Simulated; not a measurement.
FeGe (P2_13): measured values beside static-lattice DFT from the program (plane waves, PAW), each functional on its own relaxed cell.

Basis and source of the measured values:
- a, V: room temperature; 295 K; as given in H. Wilhelm, M. Schmidt, R. Cardoso-Gil et al., Science and Technology of Advanced Materials (2007), arXiv:cond-mat/0703031
- B₀: 0 K or low temperature; 82 K; as given in H. Wilhelm, M. Schmidt, R. Cardoso-Gil et al., Science and Technology of Advanced Materials (2007), arXiv:cond-mat/0703031

```
quantity     measured  PBEsol
-----------  --------  ------
a (Å)           4.699   4.596
V (Å³/atom)     12.97   12.14
B₀ (GPa)          147     183
```

Where the basis is not the static lattice, differences also hold thermal and zero-point effects, which the calculations leave out.

Spin orders computed, not proven ground states: FeGe, P2_13 (Ge on 4a, Fe on 4a) ferromagnetic. The cell was relaxed under the symmetry of its start. Spin–orbit coupling is left out wherever it is not named.

Potentials: the later of the program's two PAW sets.

The program is a plane-wave DFT code.
